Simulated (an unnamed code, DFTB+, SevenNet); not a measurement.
Volume per atom of hcp Co: levels of theory against measurement

Reference value: 10.96 Å³/atom (measured, copied from a table, unchecked, extrapolated to 0 K and zero-point effects removed; as tabulated in Lejaeghere et al. (2013), arXiv:1204.2733).

| level (code) | value (Å³/atom) |
|---|---|
| GFN1-xTB (DFTB+) | 10.35 |
| SevenNet-0 (SevenNet) | 10.78 |
| LDA (unnamed code) | ? |
| PBE (unnamed code) | 10.86 |
| PBE-D3(BJ) (unnamed code) | 10.55 |
| rVV10 (unnamed code) | ? |
| r²SCAN-D4 (unnamed code) | 10.55 |
| r²SCAN+rVV10 (unnamed code) | 10.53 |

### Question
What belongs in the gaps?

### Answer

- LDA (unnamed code), value (Å³/atom): 10.01
- rVV10 (unnamed code), value (Å³/atom): 11.02

Errors against the reference: GFN1-xTB -5.6 %, SevenNet-0 -1.6 %, LDA -8.7 %, PBE -0.9 %, PBE-D3(BJ) -3.7 %, rVV10 +0.5 %, r²SCAN-D4 -3.7 %, r²SCAN+rVV10 -3.9 %.

Nearest, and too close to rank with a margin of 1.0 % (twice that across the reference) picked here for doubts on the reference and the settings: rVV10 (+0.5 %), PBE (-0.9 %), SevenNet-0 (-1.6 %). LDA (-8.7 %) misses by most. Within 2 %: SevenNet-0, PBE, rVV10.

Spin-polarised runs: LDA (parallel moments), PBE (parallel moments), PBE-D3(BJ) (parallel moments), rVV10 (parallel moments), r²SCAN-D4 (parallel moments), r²SCAN+rVV10 (parallel moments). GFN1-xTB: run without spin polarisation, though hcp Co is ferromagnetic, and the method was fitted mainly to molecules. Cutoffs and k meshes differ between the levels. The unnamed code's density-functional and Hartree–Fock values are scalar-relativistic unless marked +SOC, with PAW data made under PBE.

Machine-learned potentials (SevenNet-0) are trained on DFT data, which may include these solids.

Differences are worked out from the printed values.
